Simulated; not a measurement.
# Al₂H₂ (singlet): B2PLYP, RKS PBE0, RPA-PBE over a scan of the distance Al1–Al2, 6-31G

How well do these functionals follow the top wave-function level for Al₂H₂ (singlet) over a scan of the distance Al1–Al2?

Program: an electronic-structure code, Gaussian basis. Level of theory: 6-31G, all electrons in the functionals, frozen cores in the correlation of double hybrids and RPA. These are calculated values, not measurements.

To be run: B2PLYP, RKS PBE0, RPA-PBE, at 2.056 Å; 2.343 Å; 2.635 Å; 2.964 Å; 3.145 Å; 3.678 Å; 4.202 Å; 4.925 Å; 5.684 Å; 6.978 Å; 8.937 Å.

### Step 1. The system

The geometry derives from a PBE0/def2-TZVP stationary point (not a proven minimum). One bond is set to the value named and the two fragments are kept rigid.

4 atoms, charge 0, spin multiplicity 1.

Atoms are counted from 1 here; the program's logs count them from 0.

Bond lengths: Al1–Al2 2.635 Å, Al1–H3 1.622 Å, Al2–H4 1.622 Å. Angles: Al2–Al1–H3 120.2°, Al1–Al2–H4 120.2°.

No dispersion term is added.

The geometry shown and the zero of energy belong to the point 2.635 Å. The yardstick, FCI, and other wave-function levels (R restricted, U unrestricted, valence and pair active spaces) come from earlier runs.

### Step 2. B2PLYP, 2.056 Å

in.yaml

```yaml
crystal:
  periodic: [false, false, false]
  atoms:
    - {symbol: Al, position_ang: [0.000000, -0.119786, 1.020997]}
    - {symbol: Al, position_ang: [0.000000, 0.119786, -1.020997]}
    - {symbol: H, position_ang: [0.000000, 1.177616, 1.995124]}
    - {symbol: H, position_ang: [0.000000, -1.177616, -1.995124]}
basis:
  gaussian: {orbitals: 6-31G}
magnetization: {spin_polarized: true, initial_magnetization: 0}
hamiltonian: {xc: {name: B2PLYP}}
correlation: {electrons: outside_noble_gas}
```

Command:

```sh
dft run in.yaml --threads 1 --pin off --events-out ev --progress --plain --max-ram 4096MiB --backend cpu
```

The program printed, cut to the lines that bear on the results:

```text
Functional definition: B2PLYP
  name "B2PLYP"
  cite "Grimme, J. Chem. Phys. 124, 034108 (2006) doi:10.1063/1.2148954"
  cite "Becke, Phys. Rev. A 38, 3098 (1988) doi:10.1103/PhysRevA.38.3098"
  cite "Lee, Yang & Parr, Phys. Rev. B 37, 785 (1988) doi:10.1103/PhysRevB.37.785"
[...]
340 factors; integrals over basis functions are off by at most 1.5e-4 eV
[...]
mean field -13213.19170195 eV, -485.5758388237 hartree, gradient 2.3e-6 eV, S^2 0.611577; 12 other end points of the search recorded, 0 dependent functions left out
10 core orbitals not correlated: weight in the atoms' cores, before any rotation towards them, 1.000 or more for the frozen orbitals, at most 0.000 for the correlated occupied ones
reference -13213.19184039 eV, -485.5758439113 hartree; 4, 4 occupied and 16, 16 virtual orbitals, 340 factors
second order -2.30518651 eV of doubles, -0.00000000 eV of singles
Total energy: -13213.81424075 eV, -485.5987167026 hartree
```

It took 4 s on 1 thread of AMD EPYC 7R13, shared host.

From the report: ⟨S²⟩ of the determinant 0.612 (pure singlet: 0.00). The determinant of B2PLYP (⟨S²⟩ 0.61) is far from a pure spin state, so its energy mixes those of several spin states; that is harmless only where they are near-degenerate.

### Step 3. B2PLYP, 2.343 Å

in.yaml

```yaml
crystal:
  periodic: [false, false, false]
  atoms:
    - {symbol: Al, position_ang: [0.000000, -0.136508, 1.163520]}
    - {symbol: Al, position_ang: [0.000000, 0.136508, -1.163520]}
    - {symbol: H, position_ang: [0.000000, 1.160894, 2.137647]}
    - {symbol: H, position_ang: [0.000000, -1.160894, -2.137647]}
basis:
  gaussian: {orbitals: 6-31G}
magnetization: {spin_polarized: true, initial_magnetization: 0}
hamiltonian: {xc: {name: B2PLYP}}
correlation: {electrons: outside_noble_gas}
```

Same command.

The program printed, cut to the lines that bear on the results:

```text
Functional definition: B2PLYP
  name "B2PLYP"
  cite "Grimme, J. Chem. Phys. 124, 034108 (2006) doi:10.1063/1.2148954"
  cite "Becke, Phys. Rev. A 38, 3098 (1988) doi:10.1103/PhysRevA.38.3098"
  cite "Lee, Yang & Parr, Phys. Rev. B 37, 785 (1988) doi:10.1103/PhysRevB.37.785"
[...]
340 factors; integrals over basis functions are off by at most 1.5e-4 eV
[...]
mean field -13214.50374709 eV, -485.6240555932 hartree, gradient 2.5e-6 eV, S^2 0.260170; 9 other end points of the search recorded, 0 dependent functions left out
10 core orbitals not correlated: weight in the atoms' cores, before any rotation towards them, 1.000 or more for the frozen orbitals, at most 0.000 for the correlated occupied ones
reference -13214.50389229 eV, -485.6240609292 hartree; 4, 4 occupied and 16, 16 virtual orbitals, 340 factors
second order -2.28309215 eV of doubles, -0.00000000 eV of singles
Total energy: -13215.12032717 eV, -485.6467144932 hartree
```

Wall time 3.6 s (1 thread of AMD EPYC 7R13, shared host).

From the report: ⟨S²⟩ of the determinant 0.260 (pure singlet: 0.00).

### Step 4. B2PLYP, 2.635 Å

in.yaml

```yaml
crystal:
  periodic: [false, false, false]
  atoms:
    - {symbol: Al, position_ang: [0.000000, -0.153504, 1.308389]}
    - {symbol: Al, position_ang: [0.000000, 0.153504, -1.308389]}
    - {symbol: H, position_ang: [0.000000, 1.143898, 2.282516]}
    - {symbol: H, position_ang: [0.000000, -1.143898, -2.282516]}
basis:
  gaussian: {orbitals: 6-31G}
magnetization: {spin_polarized: true, initial_magnetization: 0}
hamiltonian: {xc: {name: B2PLYP}}
correlation: {electrons: outside_noble_gas}
```

The command is unchanged.

The program printed, cut to the lines that bear on the results:

```text
Functional definition: B2PLYP
  name "B2PLYP"
  cite "Grimme, J. Chem. Phys. 124, 034108 (2006) doi:10.1063/1.2148954"
  cite "Becke, Phys. Rev. A 38, 3098 (1988) doi:10.1103/PhysRevA.38.3098"
  cite "Lee, Yang & Parr, Phys. Rev. B 37, 785 (1988) doi:10.1103/PhysRevB.37.785"
[...]
340 factors; integrals over basis functions are off by at most 1.5e-4 eV
[...]
mean field -13214.84899036 eV, -485.6367430494 hartree, gradient 2.8e-6 eV, S^2 0.276504; 6 other end points of the search recorded, 0 dependent functions left out
10 core orbitals not correlated: weight in the atoms' cores, before any rotation towards them, 1.000 or more for the frozen orbitals, at most 0.000 for the correlated occupied ones
reference -13214.84913713 eV, -485.6367484431 hartree; 4, 4 occupied and 16, 16 virtual orbitals, 340 factors
second order -2.25562476 eV of doubles, -0.00000000 eV of singles
Total energy: -13215.45815582 eV, -485.6591294670 hartree
```

Run time: 2.5 s. Hardware: 1 thread of AMD EPYC 7R13, shared host.

From the report: ⟨S²⟩ of the determinant 0.277 (pure singlet: 0.00).

### Step 5. B2PLYP, 2.964 Å

in.yaml

```yaml
crystal:
  periodic: [false, false, false]
  atoms:
    - {symbol: Al, position_ang: [0.000000, -0.172688, 1.471904]}
    - {symbol: Al, position_ang: [0.000000, 0.172688, -1.471904]}
    - {symbol: H, position_ang: [0.000000, 1.124714, 2.446031]}
    - {symbol: H, position_ang: [0.000000, -1.124714, -2.446031]}
basis:
  gaussian: {orbitals: 6-31G}
magnetization: {spin_polarized: true, initial_magnetization: 0}
hamiltonian: {xc: {name: B2PLYP}}
correlation: {electrons: outside_noble_gas}
```

The command is unchanged.

The program printed, cut to the lines that bear on the results:

```text
Functional definition: B2PLYP
  name "B2PLYP"
  cite "Grimme, J. Chem. Phys. 124, 034108 (2006) doi:10.1063/1.2148954"
  cite "Becke, Phys. Rev. A 38, 3098 (1988) doi:10.1103/PhysRevA.38.3098"
  cite "Lee, Yang & Parr, Phys. Rev. B 37, 785 (1988) doi:10.1103/PhysRevB.37.785"
[...]
340 factors; integrals over basis functions are off by at most 1.6e-4 eV
[...]
mean field -13214.77164036 eV, -485.6339004892 hartree, gradient 4.5e-6 eV, S^2 0.139229; 8 other end points of the search recorded, 0 dependent functions left out
10 core orbitals not correlated: weight in the atoms' cores, before any rotation towards them, 1.000 or more for the frozen orbitals, at most 0.000 for the correlated occupied ones
reference -13214.77178880 eV, -485.6339059442 hartree; 4, 4 occupied and 16, 16 virtual orbitals, 340 factors
second order -2.31585379 eV of doubles, -0.00000000 eV of singles
Total energy: -13215.39706932 eV, -485.6568845796 hartree
```

Wall time 3.1 s (1 thread of AMD EPYC 7R13, shared host).

From the report: ⟨S²⟩ of the determinant 0.139 (pure singlet: 0.00).

From 2.635 Å: +5.9 kJ/mol.

### Step 6. B2PLYP, 3.145 Å

in.yaml

```yaml
crystal:
  periodic: [false, false, false]
  atoms:
    - {symbol: Al, position_ang: [0.000000, -0.183234, 1.561788]}
    - {symbol: Al, position_ang: [0.000000, 0.183234, -1.561788]}
    - {symbol: H, position_ang: [0.000000, 1.114168, 2.535915]}
    - {symbol: H, position_ang: [0.000000, -1.114168, -2.535915]}
basis:
  gaussian: {orbitals: 6-31G}
magnetization: {spin_polarized: true, initial_magnetization: 0}
hamiltonian: {xc: {name: B2PLYP}}
correlation: {electrons: outside_noble_gas}
```

The command is unchanged.

The program printed, cut to the lines that bear on the results:

```text
Functional definition: B2PLYP
  name "B2PLYP"
  cite "Grimme, J. Chem. Phys. 124, 034108 (2006) doi:10.1063/1.2148954"
  cite "Becke, Phys. Rev. A 38, 3098 (1988) doi:10.1103/PhysRevA.38.3098"
  cite "Lee, Yang & Parr, Phys. Rev. B 37, 785 (1988) doi:10.1103/PhysRevB.37.785"
[...]
340 factors; integrals over basis functions are off by at most 1.7e-4 eV
[...]
mean field -13214.68704306 eV, -485.6307915958 hartree, gradient 2.7e-7 eV, S^2 0.000000; 6 other end points of the search recorded, 0 dependent functions left out
10 core orbitals not correlated: weight in the atoms' cores, before any rotation towards them, 1.000 or more for the frozen orbitals, at most 0.000 for the correlated occupied ones
reference -13214.68719338 eV, -485.6307971200 hartree; 4, 4 occupied and 16, 16 virtual orbitals, 340 factors
second order -2.37034224 eV of doubles, -0.00000000 eV of singles
Total energy: -13215.32718578 eV, -485.6543164071 hartree
```

Wall time 2.2 s (1 thread of AMD EPYC 7R13, shared host).

From the report: ⟨S²⟩ of the determinant 0.000 (pure singlet: 0.00).

From 2.635 Å: +12.6 kJ/mol.

### Step 7. B2PLYP, 3.678 Å

in.yaml

```yaml
crystal:
  periodic: [false, false, false]
  atoms:
    - {symbol: Al, position_ang: [0.000000, -0.214287, 1.826473]}
    - {symbol: Al, position_ang: [0.000000, 0.214287, -1.826473]}
    - {symbol: H, position_ang: [0.000000, 1.083115, 2.800600]}
    - {symbol: H, position_ang: [0.000000, -1.083115, -2.800600]}
basis:
  gaussian: {orbitals: 6-31G}
magnetization: {spin_polarized: true, initial_magnetization: 0}
hamiltonian: {xc: {name: B2PLYP}}
correlation: {electrons: outside_noble_gas}
```

The command is unchanged.

The program printed, cut to the lines that bear on the results:

```text
Functional definition: B2PLYP
  name "B2PLYP"
  cite "Grimme, J. Chem. Phys. 124, 034108 (2006) doi:10.1063/1.2148954"
  cite "Becke, Phys. Rev. A 38, 3098 (1988) doi:10.1103/PhysRevA.38.3098"
  cite "Lee, Yang & Parr, Phys. Rev. B 37, 785 (1988) doi:10.1103/PhysRevB.37.785"
[...]
340 factors; integrals over basis functions are off by at most 1.6e-4 eV
[...]
mean field -13214.49774196 eV, -485.6238349087 hartree, gradient 2.8e-6 eV, S^2 0.000000; 6 other end points of the search recorded, 0 dependent functions left out
10 core orbitals not correlated: weight in the atoms' cores, before any rotation towards them, 1.000 or more for the frozen orbitals, at most 0.000 for the correlated occupied ones
reference -13214.49789727 eV, -485.6238406161 hartree; 4, 4 occupied and 16, 16 virtual orbitals, 340 factors
second order -2.22401599 eV of doubles, -0.00000000 eV of singles
Total energy: -13215.09838158 eV, -485.6459080078 hartree
```

It took 1.3 s on 1 thread of AMD EPYC 7R13, shared host.

From the report: ⟨S²⟩ of the determinant 0.000 (pure singlet: 0.00).

From 2.635 Å: +34.7 kJ/mol.

### Step 8. B2PLYP, 4.202 Å

in.yaml

```yaml
crystal:
  periodic: [false, false, false]
  atoms:
    - {symbol: Al, position_ang: [0.000000, -0.244816, 2.086688]}
    - {symbol: Al, position_ang: [0.000000, 0.244816, -2.086688]}
    - {symbol: H, position_ang: [0.000000, 1.052586, 3.060815]}
    - {symbol: H, position_ang: [0.000000, -1.052586, -3.060815]}
basis:
  gaussian: {orbitals: 6-31G}
magnetization: {spin_polarized: true, initial_magnetization: 0}
hamiltonian: {xc: {name: B2PLYP}}
correlation: {electrons: outside_noble_gas}
```

Same command.

The program printed, cut to the lines that bear on the results:

```text
Functional definition: B2PLYP
  name "B2PLYP"
  cite "Grimme, J. Chem. Phys. 124, 034108 (2006) doi:10.1063/1.2148954"
  cite "Becke, Phys. Rev. A 38, 3098 (1988) doi:10.1103/PhysRevA.38.3098"
  cite "Lee, Yang & Parr, Phys. Rev. B 37, 785 (1988) doi:10.1103/PhysRevB.37.785"
[...]
340 factors; integrals over basis functions are off by at most 1.6e-4 eV
[...]
mean field -13214.40739090 eV, -485.6205145687 hartree, gradient 2.7e-6 eV, S^2 0.000000; 6 other end points of the search recorded, 0 dependent functions left out
10 core orbitals not correlated: weight in the atoms' cores, before any rotation towards them, 1.000 or more for the frozen orbitals, at most 0.000 for the correlated occupied ones
reference -13214.40755043 eV, -485.6205204313 hartree; 4, 4 occupied and 16, 16 virtual orbitals, 340 factors
second order -2.17137651 eV of doubles, -0.00000000 eV of singles
Total energy: -13214.99382209 eV, -485.6420655173 hartree
```

Run time: 1.2 s. Hardware: 1 thread of AMD EPYC 7R13, shared host.

From the report: ⟨S²⟩ of the determinant 0.000 (pure singlet: 0.00).

From 2.635 Å: +44.8 kJ/mol.

### Step 9. B2PLYP, 4.925 Å

in.yaml

```yaml
crystal:
  periodic: [false, false, false]
  atoms:
    - {symbol: Al, position_ang: [0.000000, -0.286940, 2.445725]}
    - {symbol: Al, position_ang: [0.000000, 0.286940, -2.445725]}
    - {symbol: H, position_ang: [0.000000, 1.010462, 3.419852]}
    - {symbol: H, position_ang: [0.000000, -1.010462, -3.419852]}
basis:
  gaussian: {orbitals: 6-31G}
magnetization: {spin_polarized: true, initial_magnetization: 0}
hamiltonian: {xc: {name: B2PLYP}}
correlation: {electrons: outside_noble_gas}
```

Launched as before.

The program printed, cut to the lines that bear on the results:

```text
Functional definition: B2PLYP
  name "B2PLYP"
  cite "Grimme, J. Chem. Phys. 124, 034108 (2006) doi:10.1063/1.2148954"
  cite "Becke, Phys. Rev. A 38, 3098 (1988) doi:10.1103/PhysRevA.38.3098"
  cite "Lee, Yang & Parr, Phys. Rev. B 37, 785 (1988) doi:10.1103/PhysRevB.37.785"
[...]
340 factors; integrals over basis functions are off by at most 1.6e-4 eV
[...]
mean field -13214.35659136 eV, -485.6186477200 hartree, gradient 2.3e-6 eV, S^2 0.000000; 6 other end points of the search recorded, 0 dependent functions left out
10 core orbitals not correlated: weight in the atoms' cores, before any rotation towards them, 1.000 or more for the frozen orbitals, at most 0.000 for the correlated occupied ones
reference -13214.35676002 eV, -485.6186539181 hartree; 4, 4 occupied and 16, 16 virtual orbitals, 340 factors
second order -2.14554529 eV of doubles, -0.00000000 eV of singles
Total energy: -13214.93605725 eV, -485.6399426986 hartree
```

Wall time 1.3 s (1 thread of AMD EPYC 7R13, shared host).

From the report: ⟨S²⟩ of the determinant 0.000 (pure singlet: 0.00).

From 2.635 Å: +50.4 kJ/mol.

### Step 10. B2PLYP, 5.684 Å

in.yaml

```yaml
crystal:
  periodic: [false, false, false]
  atoms:
    - {symbol: Al, position_ang: [0.000000, -0.331160, 2.822640]}
    - {symbol: Al, position_ang: [0.000000, 0.331160, -2.822640]}
    - {symbol: H, position_ang: [0.000000, 0.966242, 3.796767]}
    - {symbol: H, position_ang: [0.000000, -0.966242, -3.796767]}
basis:
  gaussian: {orbitals: 6-31G}
magnetization: {spin_polarized: true, initial_magnetization: 0}
hamiltonian: {xc: {name: B2PLYP}}
correlation: {electrons: outside_noble_gas}
```

Launched as before.

The program printed, cut to the lines that bear on the results:

```text
Functional definition: B2PLYP
  name "B2PLYP"
  cite "Grimme, J. Chem. Phys. 124, 034108 (2006) doi:10.1063/1.2148954"
  cite "Becke, Phys. Rev. A 38, 3098 (1988) doi:10.1103/PhysRevA.38.3098"
  cite "Lee, Yang & Parr, Phys. Rev. B 37, 785 (1988) doi:10.1103/PhysRevB.37.785"
[...]
340 factors; integrals over basis functions are off by at most 1.6e-4 eV
[...]
mean field -13214.33580538 eV, -485.6178838493 hartree, gradient 8.6e-6 eV, S^2 0.000000; 6 other end points of the search recorded, 0 dependent functions left out
10 core orbitals not correlated: weight in the atoms' cores, before any rotation towards them, 1.000 or more for the frozen orbitals, at most 0.000 for the correlated occupied ones
reference -13214.33598353 eV, -485.6178903961 hartree; 4, 4 occupied and 16, 16 virtual orbitals, 340 factors
second order -2.13558178 eV of doubles, -0.00000000 eV of singles
Total energy: -13214.91259061 eV, -485.6390803155 hartree
```

Wall time 1.2 s (1 thread of AMD EPYC 7R13, shared host).

From the report: ⟨S²⟩ of the determinant 0.000 (pure singlet: 0.00).

From 2.635 Å: +52.6 kJ/mol.

### Step 11. B2PLYP, 6.978 Å

in.yaml

```yaml
crystal:
  periodic: [false, false, false]
  atoms:
    - {symbol: Al, position_ang: [0.000000, -0.406551, 3.465233]}
    - {symbol: Al, position_ang: [0.000000, 0.406551, -3.465233]}
    - {symbol: H, position_ang: [0.000000, 0.890851, 4.439360]}
    - {symbol: H, position_ang: [0.000000, -0.890851, -4.439360]}
basis:
  gaussian: {orbitals: 6-31G}
magnetization: {spin_polarized: true, initial_magnetization: 0}
hamiltonian: {xc: {name: B2PLYP}}
correlation: {electrons: outside_noble_gas}
```

Launched as before.

The program printed, cut to the lines that bear on the results:

```text
Functional definition: B2PLYP
  name "B2PLYP"
  cite "Grimme, J. Chem. Phys. 124, 034108 (2006) doi:10.1063/1.2148954"
  cite "Becke, Phys. Rev. A 38, 3098 (1988) doi:10.1103/PhysRevA.38.3098"
  cite "Lee, Yang & Parr, Phys. Rev. B 37, 785 (1988) doi:10.1103/PhysRevB.37.785"
[...]
340 factors; integrals over basis functions are off by at most 2.3e-4 eV
[...]
mean field -13214.32396549 eV, -485.6174487413 hartree, gradient 9.4e-6 eV, S^2 0.000000; 4 other end points of the search recorded, 0 dependent functions left out
10 core orbitals not correlated: weight in the atoms' cores, before any rotation towards them, 1.000 or more for the frozen orbitals, at most 0.000 for the correlated occupied ones
reference -13214.32414927 eV, -485.6174554951 hartree; 4, 4 occupied and 16, 16 virtual orbitals, 340 factors
second order -2.13138689 eV of doubles, -0.00000000 eV of singles
Total energy: -13214.89962373 eV, -485.6386037914 hartree
```

Wall time 0.93 s (1 thread of AMD EPYC 7R13, shared host).

From the report: ⟨S²⟩ of the determinant 0.000 (pure singlet: 0.00).

From 2.635 Å: +53.9 kJ/mol.

### Step 12. B2PLYP, 8.937 Å

in.yaml

```yaml
crystal:
  periodic: [false, false, false]
  atoms:
    - {symbol: Al, position_ang: [0.000000, -0.520686, 4.438060]}
    - {symbol: Al, position_ang: [0.000000, 0.520686, -4.438060]}
    - {symbol: H, position_ang: [0.000000, 0.776716, 5.412187]}
    - {symbol: H, position_ang: [0.000000, -0.776716, -5.412187]}
basis:
  gaussian: {orbitals: 6-31G}
magnetization: {spin_polarized: true, initial_magnetization: 0}
hamiltonian: {xc: {name: B2PLYP}}
correlation: {electrons: outside_noble_gas}
```

The command is unchanged.

The program printed, cut to the lines that bear on the results:

```text
Functional definition: B2PLYP
  name "B2PLYP"
  cite "Grimme, J. Chem. Phys. 124, 034108 (2006) doi:10.1063/1.2148954"
  cite "Becke, Phys. Rev. A 38, 3098 (1988) doi:10.1103/PhysRevA.38.3098"
  cite "Lee, Yang & Parr, Phys. Rev. B 37, 785 (1988) doi:10.1103/PhysRevB.37.785"
[...]
340 factors; integrals over basis functions are off by at most 1.6e-4 eV
[...]
mean field -13214.31949230 eV, -485.6172843547 hartree, gradient 8.3e-7 eV, S^2 0.000000; 4 other end points of the search recorded, 0 dependent functions left out
10 core orbitals not correlated: weight in the atoms' cores, before any rotation towards them, 1.000 or more for the frozen orbitals, at most 0.000 for the correlated occupied ones
reference -13214.31969054 eV, -485.6172916397 hartree; 4, 4 occupied and 16, 16 virtual orbitals, 340 factors
second order -2.13096744 eV of doubles, -0.00000000 eV of singles
Total energy: -13214.89505175 eV, -485.6384357741 hartree
```

Wall time 0.9 s (1 thread of AMD EPYC 7R13, shared host).

From the report: ⟨S²⟩ of the determinant 0.000 (pure singlet: 0.00).

From 2.635 Å: +54.3 kJ/mol.

### Step 13. RKS PBE0, 2.056 Å

in.yaml

```yaml
crystal:
  periodic: [false, false, false]
  atoms:
    - {symbol: Al, position_ang: [0.000000, -0.119786, 1.020997]}
    - {symbol: Al, position_ang: [0.000000, 0.119786, -1.020997]}
    - {symbol: H, position_ang: [0.000000, 1.177616, 1.995124]}
    - {symbol: H, position_ang: [0.000000, -1.177616, -1.995124]}
basis:
  gaussian: {orbitals: 6-31G}
hamiltonian: {xc: {name: PBE0}}
```

The command is unchanged.

The program printed, cut to the lines that bear on the results:

```text
Functional definition: PBE0
  name "PBE0"
  cite "Adamo & Barone, J. Chem. Phys. 110, 6158 (1999) doi:10.1063/1.478522"
  cite "Perdew, Burke & Ernzerhof, Phys. Rev. Lett. 77, 3865 (1996) doi:10.1103/PhysRevLett.77.3865"
  parent pbe
[...]
340 factors; integrals over basis functions are off by at most 1.5e-4 eV
[...]
mean field -13214.74335754 eV, -485.6328611148 hartree, gradient 3.5e-6 eV, S^2 0.000000; 0 other end points of the search recorded, 0 dependent functions left out
reference -13214.74338673 eV, -485.6328621876 hartree; 14, 14 occupied and 16, 16 virtual orbitals, 340 factors
Total energy: -13214.74338673 eV, -485.6328621876 hartree
```

Run time: 0.42 s. Hardware: 1 thread of AMD EPYC 7R13, shared host.

### Step 14. RKS PBE0, 2.343 Å

in.yaml

```yaml
crystal:
  periodic: [false, false, false]
  atoms:
    - {symbol: Al, position_ang: [0.000000, -0.136508, 1.163520]}
    - {symbol: Al, position_ang: [0.000000, 0.136508, -1.163520]}
    - {symbol: H, position_ang: [0.000000, 1.160894, 2.137647]}
    - {symbol: H, position_ang: [0.000000, -1.160894, -2.137647]}
basis:
  gaussian: {orbitals: 6-31G}
hamiltonian: {xc: {name: PBE0}}
```

Same command.

The program printed, cut to the lines that bear on the results:

```text
Functional definition: PBE0
  name "PBE0"
  cite "Adamo & Barone, J. Chem. Phys. 110, 6158 (1999) doi:10.1063/1.478522"
  cite "Perdew, Burke & Ernzerhof, Phys. Rev. Lett. 77, 3865 (1996) doi:10.1103/PhysRevLett.77.3865"
  parent pbe
[...]
340 factors; integrals over basis functions are off by at most 1.5e-4 eV
[...]
mean field -13216.08123634 eV, -485.6820272540 hartree, gradient 1.9e-6 eV, S^2 0.000000; 0 other end points of the search recorded, 0 dependent functions left out
reference -13216.08126605 eV, -485.6820283457 hartree; 14, 14 occupied and 16, 16 virtual orbitals, 340 factors
Total energy: -13216.08126605 eV, -485.6820283457 hartree
```

It took 0.45 s on 1 thread of AMD EPYC 7R13, shared host.

(Continued in part 2 of 3.)
